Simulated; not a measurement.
# BSiH₃ (triplet): correlated methods under varied settings at distance B1–H4 along a hydrogen transfer = 1.478 Å, part 2 of 2

Gaussian basis; the settings change from run to run.

### 4 MP2 on UHF/cc-pVDZ

The input, in.yaml:

```yaml
crystal:
  periodic: [false, false, false]
  atoms:
    - {symbol: B, position_ang: [-1.993313, 0.000000, 0.000000]}
    - {symbol: H, position_ang: [-2.590046, 1.033571, 0.000000]}
    - {symbol: H, position_ang: [-2.590046, -1.033571, 0.000000]}
    - {symbol: H, position_ang: [-0.515313, 0.000000, 0.000000]}
    - {symbol: Si, position_ang: [0.971687, 0.000000, 0.000000]}
basis:
  gaussian: {orbitals: cc-pVDZ}
magnetization: {spin_polarized: true, initial_magnetization: 2}
correlation: {method: mp2, electrons: outside_noble_gas}
scf: {lower_state_search: light}
```

Launch:

```sh
> dft run in.yaml --threads 1 --pin off --events-out ev --progress --plain --max-ram 2393MiB
```

Log:

```text
Functional definition: HF
  name "HF"
  cite "Fock, Z. Phys. 61, 126 (1930) doi:10.1007/BF01340294"
  parent pbe
  exchange = exact_x
  correlation = 0
447 factors; integrals over basis functions are off by at most 1.0e-3 eV
mean field evaluation 1: about -8575.4502 eV, gradient 8.5e0 eV
mean field evaluation 2: about -8575.4719 eV, gradient 8.6e0 eV
mean field evaluation 4: about -8576.6582 eV, gradient 1.3e0 eV
mean field evaluation 8: about -8576.8340 eV, gradient 1.6e-1 eV
mean field evaluation 16: about -8573.4722 eV, gradient 1.3e1 eV
mean field evaluation 32: about -8576.8274 eV, gradient 4.6e-1 eV
mean field evaluation 64: about -8575.6380 eV, gradient 6.9e-2 eV
mean field -8576.83455979 eV, -315.1928564850 hartree, gradient 2.0e-6 eV, S^2 2.032095; 7 other end points of the search recorded, 0 dependent functions left out
6 core orbitals not correlated: weight in the atoms' cores, before any rotation towards them, 1.000 or more for the frozen orbitals, at most 0.000 for the correlated occupied ones
reference -8576.83455979 eV, -315.1928564850 hartree; 6, 4 occupied and 35, 37 virtual orbitals, 447 factors
second order -4.12665227 eV of doubles, -0.00000000 eV of singles
Total energy: -8580.96121206 eV, -315.3445081589 hartree
```

Run time: 0.42 s. Hardware: 1 thread of AMD EPYC 9R45, shared host.

From the report: ⟨S²⟩ of the determinant 2.032 (pure triplet: 2.00).

### 5 BCCD on UHF/cc-pVDZ

in.yaml: that of step 4 with these lines changed.

```diff
@@ -11,3 +11,3 @@
 magnetization: {spin_polarized: true, initial_magnetization: 2}
-correlation: {method: mp2, electrons: outside_noble_gas}
-scf: {lower_state_search: light}
+correlation: {method: bccd, electrons: valence}
+output: {forces: true}
```

The command is unchanged.

Log:

```text
Functional definition: HF
  name "HF"
  cite "Fock, Z. Phys. 61, 126 (1930) doi:10.1007/BF01340294"
  parent pbe
  exchange = exact_x
  correlation = 0
447 factors; integrals over basis functions are off by at most 1.0e-3 eV
mean field evaluation 1: about -8575.4502 eV, gradient 8.5e0 eV
mean field evaluation 2: about -8575.4719 eV, gradient 8.6e0 eV
mean field evaluation 4: about -8576.6582 eV, gradient 1.3e0 eV
mean field evaluation 8: about -8576.8340 eV, gradient 1.6e-1 eV
mean field evaluation 16: about -8575.4500 eV, gradient 8.5e0 eV
mean field evaluation 32: about -8575.6401 eV, gradient 1.1e-6 eV
mean field evaluation 64: about -8576.5395 eV, gradient 4.4e0 eV
mean field evaluation 96: about -8568.1770 eV, gradient 1.9e1 eV
mean field evaluation 128: about -8575.7291 eV, gradient 2.3e0 eV
mean field evaluation 160: about -8575.9837 eV, gradient 1.7e0 eV
mean field evaluation 192: about -8575.9836 eV, gradient 1.7e0 eV
mean field evaluation 224: about -8575.4903 eV, gradient 2.5e-2 eV
mean field evaluation 256: about -8574.1556 eV, gradient 1.4e-3 eV
mean field evaluation 288: about -8572.3931 eV, gradient 7.3e-3 eV
mean field evaluation 320: about -8574.8887 eV, gradient 6.1e0 eV
mean field evaluation 352: about -8572.1098 eV, gradient 1.5e1 eV
mean field evaluation 384: about -8576.8291 eV, gradient 3.1e-1 eV
mean field evaluation 416: about -8571.7980 eV, gradient 4.5e-4 eV
mean field evaluation 448: about -8575.4521 eV, gradient 2.0e-1 eV
mean field -8576.83455979 eV, -315.1928564850 hartree, gradient 2.0e-6 eV, S^2 2.032095; 9 other end points of the search recorded, 0 dependent functions left out
determinant -8576.83455979 eV, -315.1928564850 hartree, with singles and doubles -8582.13535031 eV, -315.3876569437 hartree
determinant -8575.64005236 eV, -315.1489591466 hartree, with singles and doubles -8580.88289843 eV, -315.3416301860 hartree
determinant -8575.49036342 eV, -315.1434581796 hartree, with singles and doubles -8580.78022010 eV, -315.3378568268 hartree
determinant -8575.40291218 eV, -315.1402444056 hartree, with singles and doubles -8580.67310151 eV, -315.3339202912 hartree
determinant -8574.15561092 eV, -315.0944069299 hartree, with singles and doubles -8578.72644029 eV, -315.2623818110 hartree
6 core orbitals not correlated: weight in the atoms' cores, before any rotation towards them, 1.000 or more for the frozen orbitals, at most 0.000 for the correlated occupied ones
reference -8576.83455979 eV, -315.1928564850 hartree; 6, 4 occupied and 35, 37 virtual orbitals, 447 factors
second order -4.12665227 eV of doubles, -0.00000000 eV of singles
cycle   1  -5.29049017 eV  change    1.0e-2 eV  update   2.1e-2
cycle   2  -5.28383313 eV  change    6.7e-3 eV  update   6.1e-3
cycle   3  -5.28120284 eV  change    2.6e-3 eV  update   4.5e-3
cycle   4  -5.27985689 eV  change    1.3e-3 eV  update   3.3e-3
cycle   5  -5.28015998 eV  change   -3.0e-4 eV  update   2.4e-3
cycle   6  -5.27898178 eV  change    1.2e-3 eV  update   1.3e-3
cycle   7  -5.27859919 eV  change    3.8e-4 eV  update   4.6e-4
cycle   8  -5.27861914 eV  change   -2.0e-5 eV  update   2.2e-4
cycle   9  -5.27858148 eV  change    3.8e-5 eV  update   1.3e-4
cycle  10  -5.27853537 eV  change    4.6e-5 eV  update   5.7e-5
cycle  11  -5.27854005 eV  change   -4.7e-6 eV  update   2.5e-5
cycle  12  -5.27854344 eV  change   -3.4e-6 eV  update   1.0e-5
cycle  13  -5.27854338 eV  change    6.6e-8 eV  update   3.6e-6
cycle  14  -5.27854203 eV  change    1.3e-6 eV  update   1.5e-6
cycle  15  -5.27854213 eV  change   -9.8e-8 eV  update   7.1e-7
the calculation of the forces begins
Total energy: -8582.11310192 eV, -315.3868393305 hartree
Atom 0 at    -1.993313     0.000000     0.000000 Å, force     2.077575    -0.000000    -0.000000 eV/Å
Atom 1 at    -2.590046     1.033571     0.000000 Å, force     0.425315     0.446593    -0.000000 eV/Å
Atom 2 at    -2.590046    -1.033571     0.000000 Å, force     0.425315    -0.446593     0.000000 eV/Å
Atom 3 at    -0.515313     0.000000     0.000000 Å, force    -5.619400     0.000000    -0.000000 eV/Å
Atom 4 at     0.971687     0.000000     0.000000 Å, force     2.691195     0.000000     0.000000 eV/Å
Dipole moment:    -0.546861     0.000000     0.000000 e Å
```

Wall time 3.2 s (1 thread of AMD EPYC 9R45, shared host).

From the report: ⟨S²⟩ of the determinant 2.032 (pure triplet: 2.00); correlation -5.2785 eV; largest double amplitude 0.09.

### 6 The runs in one table

Where basis and cores are those of an earlier UCCSDT(Q)/cc-pVDZ run (-8582.3628 eV), and the state is the same kind, the miss against it is given. † marks a result that the program doubts.

| level | correlated | functions | energy (eV) | from UCCSDT(Q) (meV) | time |
| --- | --- | --- | --- | --- | --- |
| MRCISD+Q(relaxed)(4,4)/6-31G | all | 28 | -8578.8590 |  | 0.75 s |
| BCCD on UHF/STO-3G † | outside noble gas | 17 | -8477.3600 |  | 0.75 s |
| MP2 on UHF/cc-pVDZ | outside noble gas | 47 | -8580.9612 | 1401.6 | 0.42 s |
| BCCD on UHF/cc-pVDZ | valence | 47 | -8582.1131 | 249.7 | 3.2 s |

### 7 Summary of results

What follows sums up all 2 parts.

```
quantity                       value
    runs                           4
quickest  MP2 on UHF/cc-pVDZ, 0.42 s
 slowest  BCCD on UHF/cc-pVDZ, 3.2 s
```

What this shows: Total energies in different bases, with other cores or another treatment of relativity can't be set against each other. BCCD on UHF/cc-pVDZ took 8 times as long as MP2 on UHF/cc-pVDZ; the jobs differ in more than the method. Among the correlated runs with a miss given, it spans +250 to +1402 meV.
